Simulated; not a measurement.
Unnamed-code input:

Unnamed-code input:
```yaml
crystal:
  lattice:
    - [4.317305912, 0.0, 0.0]
    - [-2.158652956, 3.7388965957, 0.0]
    - [0.0, 0.0, 5.9568160467]
  atoms:
    - { symbol: Te, position: [0.2838066725, 0.0, 0.3333333333] }
    - { symbol: Te, position: [0.0, 0.2838066725, 0.6666666667] }
    - { symbol: Te, position: [0.7161933275, 0.7161933275, 0.0] }
kpoints:
  mp_grid: { grid: [11, 11, 7] }
  band_path:
    path:
      - [[0.0, 0.0, 0.0], [0.5, 0.0, 0.0], [0.3333333333, 0.3333333333, 0.0], [0.0, 0.0, 0.0], [0.0, 0.0, 0.5], [0.5, 0.0, 0.5], [0.3333333333, 0.3333333333, 0.5], [0.0, 0.0, 0.5]]  # Γ-M-K-Γ-A-L-H-A
      - [[0.5, 0.0, 0.5], [0.5, 0.0, 0.0]]  # L-M
      - [[0.3333333333, 0.3333333333, 0.5], [0.3333333333, 0.3333333333, 0.0]]  # H-K
    npoints: 12
basis: { xc_grid: 2 }
hamiltonian:
  xc: pbesol
  pseudopotentials: { kind: paw }
scf:
  n_extra_bands: 8
  convergence: { dr2_threshold: 0.0000000001 }
  occupations: { method: gaussian, width: 0.05 }
checkpoint: { write: metal.run }
output:
  forces: true
  stress: true
  eigenvalues: true
  cutoff_correction: 700 eV
  dos:
    e_range: [-15.0, 12.0]
    de: 0.05
    nscf_kmesh: { grid: [17, 17, 11] }
    projected: { site_lists: { cell: [Te] } }
```

Output (shortened):

```
Pseudopotentials: kind: paw
Pseudopotential: Te, paw, valence charge 16
Functional definition: PBEsol
Crystal: 3 atoms, lattice volume = 96.155 Å³
Basis set: ecut = 420 eV, 1897 PW (Γ), exchange–correlation on 60×60×80 points (8 copies of the dense FFT grid, shifted against one another)
Bands: 32, of which v1, the nominal top of the filled ones, is band 24 counted from 1 (23 counted from 0)
Symmetry: 6 space group operations
Space group: P3121 (ITA 152), of the structure as read, at distance tolerance 4.6e-5 Å
k-points: 94 of 847 (time reversal used)
PAW frozen core: Te, regenerated for the run's functional, and the local potential with it
Initial wavefunctions: pseudopotential atomic-orbital guess
Eigensolver: davidson
Functional: x = pbesol(κ = 0.804, μ = 0.12345679012345678), c = pbesol(β = 0.046)
SCF iter   1: F=—  HF=-20704.542187 eV  |F-HF|=—  |Δ(HF+E_count)|=         —  Δρ=1.98e-3  dr2=2.42e-3  ethr=1.77e-3  ⟨swp⟩=8.3  Hψ=15184  notcnv=0  defer=50
all-band conjugate gradients solve this SCF's bands
preconditioner: auto → Resta (q_TF=auto, 2.430 Å⁻¹)
SCF iter   2: F=—  HF=-20704.538921 eV  |F-HF|=—  |Δ(HF+E_count)|=   3.27e-3  Δρ=1.09e-3  dr2=6.95e-4  ethr=5.04e-6  ⟨swp⟩=2.9  Hψ=5843  notcnv=0  defer=128
SCF iter   3: F=—  HF=-20704.538983 eV  |F-HF|=—  |Δ(HF+E_count)|=   6.22e-5  Δρ=2.89e-4  dr2=7.65e-5  ethr=1.45e-6  ⟨swp⟩=2.0  Hψ=4961  notcnv=0  defer=128
SCF iter   4: F=—  HF=-20704.538955 eV  |F-HF|=—  |Δ(HF+E_count)|=   2.80e-5  Δρ=1.32e-4  dr2=1.70e-5  ethr=1.59e-7  ⟨swp⟩=2.0  Hψ=4950  notcnv=0  defer=128
SCF iter   5: F=—  HF=-20704.538965 eV  |F-HF|=—  |Δ(HF+E_count)|=   1.03e-5  Δρ=2.10e-5  dr2=5.81e-7  ethr=3.55e-8  ⟨swp⟩=3.0  Hψ=5024  notcnv=0  defer=128
SCF iter   6: F=—  HF=-20704.538960 eV  |F-HF|=—  |Δ(HF+E_count)|=   5.08e-6  Δρ=7.20e-6  dr2=4.46e-8  ethr=1.21e-9  ⟨swp⟩=2.0  Hψ=4961  notcnv=0  defer=128
SCF iter   7: F=—  HF=-20704.538960 eV  |F-HF|=—  |Δ(HF+E_count)|=   4.59e-8  Δρ=1.10e-6  dr2=9.51e-10  ethr=9.29e-11  ⟨swp⟩=3.0  Hψ=4978  notcnv=0  defer=128
SCF iter   8: F=-20704.538960 eV  HF=-20704.538960 eV  |F-HF|=2.91e-11  |Δ(HF+E_count)|=   1.07e-9  Δρ=1.76e-7  dr2=2.93e-11  ethr=1.00e-12  ⟨swp⟩=10.8  Hψ=15140  notcnv=0
SCF 1 converged in 8 iterations: F = -20704.538960 eV  dr2 = 2.93e-11
NSCF: frozen V_eff on 111 k-points
NSCF: frozen V_eff on 318 k-points
SCF converged after 8 iterations
Free energy (F): -20704.538960 eV
Harris-Foulkes:  -20704.538960 eV  (|F-HF|=2.91e-11)
Internal energy: -20704.538960 eV  (E = F + TS)
E sigma→0 (E₀):  -20704.538960 eV
Estimated correction to a cutoff of 700 eV: -0.003705 eV
Fermi energy:    9.595380 eV
--- Per-component energies (eV) ---
  E_band       = -765.843358
  E_kinetic    = 542.059671
  E_local      = -3630.943900  (includes V_loc(G=0)·N_el)
  E_nonlocal   = -924.192975
  E_hartree    = 2349.295461
  E_xc         = -370.327371
  E_vxc        = -312.648472  (∫ρ·V_xc dr)
  E_paw        = -13752.870023  (= ΣΔE_a)
  E_vpaw       = -1138.707625  (= ΣTr[D̂ρ^β])
  E_aug_tail   = -0.000627  (compensation charges beyond the density's cutoff)
  E_ewald      = -4918.683641
  E_core_change = 1.124446  (= ΣΔE_core)
  E_smearing   =  0.000000  (= −TS)
  E_closure    = 0.000000  (closes the sum)
  Σ components = -20704.538960   (vs F -20704.538960, Δ=0.00e0)
  [band-id]    e_kinetic+e_local+e_nonlocal+2·e_hartree+e_vxc+e_vpaw+e_augmentation_tail = -765.843007   (vs E_band -765.843358, Δ=3.51e-4)
--- Forces (eV/Å), atoms counted from 1 ---
  atom   1  Te     0.00322809     0.00000000     0.00000000
  atom   2  Te    -0.00161405     0.00279561     0.00000000
  atom   3  Te    -0.00161405    -0.00279561     0.00000000
  max |Σ_I F_I| component: 5.42e-18 eV/Å
--- Stress (GPa, compression-positive) ---
       -0.009083       0.000000       0.000000
        0.000000      -0.009083       0.000000
        0.000000       0.000000      -0.013754
  P = ⅓ Tr σ = -0.0106 GPa (-0.106 kbar)
  The stress holds the Pulay correction. Without it, at fixed plane waves, as pw.x and ABINIT print it: P = -0.0408 GPa
  The stress includes an estimate of the error left by incomplete SCF convergence (largest component -0.0001 GPa).
--- Band table (eV; the first three rows and the last of 94) ---
  k-point 0: bands = ["-27.8869", "-27.8869", "-27.8437", "-27.8437", "-27.8432", "-27.7799", "-27.7286", "-27.7286", "-27.7280", "-27.7021", "-27.6957", "-27.6957", "-27.6734", "-27.6612", "-27.6612", "-4.3856", "-0.9982", "-0.9982", "6.5892", "6.9283", "6.9283", "7.7621", "7.7621", "8.4130", "10.5374", "10.5374", "11.2146", "14.3679", "14.3679", "15.7154", "15.7154", "15.7353"]
  k-point 1: bands = ["-27.8952", "-27.8764", "-27.8476", "-27.8438", "-27.8385", "-27.7840", "-27.7300", "-27.7283", "-27.7267", "-27.7018", "-27.6960", "-27.6959", "-27.6714", "-27.6644", "-27.6586", "-4.3110", "-1.8300", "-0.1323", "6.4825", "6.6212", "7.0719", "7.8463", "7.9627", "8.4456", "10.3622", "10.3956", "10.9941", "13.8745", "15.0243", "15.2956", "15.5971", "15.8182"]
  k-point 2: bands = ["-27.9009", "-27.8654", "-27.8504", "-27.8457", "-27.8315", "-27.7947", "-27.7306", "-27.7289", "-27.7248", "-27.7008", "-27.6967", "-27.6967", "-27.6673", "-27.6667", "-27.6575", "-4.0881", "-2.5777", "0.6689", "5.9207", "6.7069", "7.0245", "8.0544", "8.3304", "8.5397", "10.0160", "10.0833", "10.5016", "13.4567", "14.8167", "15.0472", "15.9989", "16.6186"]
  k-point 93: bands = ["-27.9020", "-27.8525", "-27.8483", "-27.8465", "-27.8181", "-27.8057", "-27.7330", "-27.7313", "-27.7198", "-27.7043", "-27.6961", "-27.6948", "-27.6826", "-27.6749", "-27.6444", "-2.4093", "-2.1235", "-0.9849", "3.9075", "4.2120", "4.4263", "8.1840", "9.0306", "9.3775", "9.9545", "10.5825", "11.0617", "14.9264", "15.5869", "16.2589", "16.7493", "17.2023"]
  band table: 32 of 32 bands, residual norms ≤ 1.0e-3 eV
```

Cost: around 110 core-seconds (rough) on shared cores.

Space group P3_121 (trigonal Se type). The PBEsol relaxation kept the symmetry of its start. A crystal of weakly bound chains computed without a dispersion correction: the cell and the soft elastic constants depend strongly on that. The measured gap is 0.33 eV (compiled measured gap; kind and temperature not stated; temperature not stated; as given in Manish Kothakonda, Aaron D. Kaplan, Eric B. Isaacs et al., ACS Materials Au (2022), arXiv:2208.02841), which this level misses. Spin–orbit coupling is left out wherever it is not named.

Potentials: the later of the program's two PAW sets.

The unnamed code is a plane-wave DFT program.
